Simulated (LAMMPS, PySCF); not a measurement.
## Ladder of methods for the bulk modulus of rock-salt MgO

Reference value: 170 GPa (measured, 0 K value with the zero-point phonon effect removed; as tabulated in Mejia-Rodriguez and Trickey (2018), arXiv:1807.09216).

```csv
level (code),value (GPa),cell (Å³/atom),error (%)
"ionic model pedone2006 (rigid ions, LAMMPS)",168,9.53,-1.2
PBE (PySCF),149 ± 4,9.64,-12.4
PBE0 (PySCF),167 ± 5,9.29,-1.8
Hartree–Fock (PySCF),183 ± 5,9.14,+7.6
MP2 (PySCF),152 ± 5,9.57,-10.6
```

Once the reference is moved by up to 1.9 % (a margin picked here for doubts on the reference and the settings) and values within 1.7 % count as equal, the nearest can be ionic model pedone2006 (-1.2 %) or PBE0 (-1.8 %). With the bars on the computed values counted too, the farthest can be PBE (-12.4 %), MP2 (-10.6 %) or Hartree–Fock (+7.6 %). Within 5 %: ionic model pedone2006, PBE0.

A ± on a computed value is a rough bar: the spread of its extrapolation, a floor set from checks against published values, or a statistical error. Each level is taken at its own relaxed cell. MP2 here leaves the 2s and 2p shells of Mg uncorrelated, so its miss is not that of MP2 with all these electrons correlated.

Empirical potentials (ionic model pedone2006) are fitted to chosen data: where that held the value shown, agreement is built in, and what lay outside the fit can be far off.

Differences are worked out from the printed values.
